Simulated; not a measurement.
Sn (diamond): measured values beside static-lattice DFT from the program (plane waves, PAW), each functional on its own relaxed cell.

Basis and source of the measured values:
- a, V: static lattice; 0 K; static lattice: zero-point anharmonic expansion removed; as given in Daniel Mejia-Rodriguez, S. B. Trickey, Physical review. B. (2018), arXiv:1807.09216
- B₀: static lattice; 0 K; 0 K value with the zero-point phonon effect removed; as given in Daniel Mejia-Rodriguez, S. B. Trickey, Physical review. B. (2018), arXiv:1807.09216
- gap: temperature not stated; as given in arXiv:1807.05623
- C11, C12, C44: 0 K or low temperature; as given in arXiv:2110.11888

```tsv
quantity	measured	LDA	PBE	PBEsol	r²SCAN
a (Å)	6.477	6.474	6.656	6.541	6.568
V (Å³/atom)	33.97	33.91	36.87	34.99	35.42
B₀ (GPa)	42.8	44.6	35.5	41.3	42.7
gap (eV)	0.00	0.00	0.00	0.00	0.00
C11 (GPa)	69.0	66.3	–	61.7	66.3
C12 (GPa)	29.3	34.0	–	31.2	30.9
C44 (GPa)	36.2	28.5	–	26.7	31.2
gap with spin–orbit coupling (eV)	0.00	–	0.00	0.00	0.00
```

Errors where the measurement is reduced to the static lattice: a: LDA -0.1 %, PBE 2.8 %, PBEsol 1.0 %, r²SCAN 1.4 %; V: LDA -0.2 %, PBE 8.5 %, PBEsol 3.0 %, r²SCAN 4.3 %; B₀: LDA 4.3 %, PBE -16.9 %, PBEsol -3.5 %, r²SCAN -0.3 %.

Where the basis is not the static lattice, differences also hold thermal and zero-point effects, which the calculations leave out.

Not the usual ambient phase: Sn, diamond. All cells were relaxed under the symmetry of their starts (and spin orders); stability against distortions was not tested throughout. Scalar-relativistic: spin–orbit coupling is off unless named, which matters more the heavier the elements.

Potentials: the earlier of the program's two PAW sets. The files were generated under PBE; for other functionals the program regenerates the frozen cores, and for LDA and PBEsol the local potential too.

The program is a plane-wave DFT code.
